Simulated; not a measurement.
With the unnamed program at the r²SCAN level (PAW), BaTe in the rock salt structure (Fm-3m) relaxes to a = 7.063 Å. Ba has 6 nearest neighbours from 3.53 Å (octahedral); Te has 6 nearest neighbours from 3.53 Å (octahedral). Against the elements it lies at -2.12 eV/atom, with no fitted shifts.

The Kohn–Sham gap is 2.00 eV (indirect). The valence maximum lies at Γ and the conduction minimum at X (3 equivalent valleys). The screened hybrid HSE06 puts the gap at 2.35 eV. Gap from r²SCAN with spin–orbit coupling: 1.74 eV. Electrons at the band edge weigh 0.28, 0.28, 1.3 mₑ (principal values).

An equation-of-state fit gives a bulk modulus of 30.6 GPa. The relaxed-ion elastic constants in GPa are C11 = 72.7, C12 = 9.6, C44 = 12.1. The elastic constants imply a Debye temperature near 178 K. Perturbation theory gives ε∞ = 5.31. Letting the ions move raises it to ε0 = 11.5. Born charges are Ba +2.53, Te -2.53 e. Without the LO–TO term the highest mode at Γ lies at 93 cm⁻¹. Bader charges are Ba +1.43, Te -1.43 e.

Measured, for comparison: gap (eV) 3.08 [optical gap; below room temperature; 113 K; as given in M J Lucero, T M Henderson, G E Scuseria, Journal of Physics Condensed Matter (2012), arXiv:1111.4515] against 2.00 (1.74 with spin–orbit coupling); HSE06 2.35; a (Å) 7.007 [room temperature; as given in M J Lucero, T M Henderson, G E Scuseria, Journal of Physics Condensed Matter (2012), arXiv:1111.4515] against 7.063. The calculation is for a static lattice.

The r²SCAN relaxation kept the symmetry of its start; of distortions, only those at the zone centre were tested. The references are the lowest solids computed at this level, not always the standard phases. Spin–orbit coupling is left out wherever it is not named.

Potentials: the later of the program's two PAW sets.
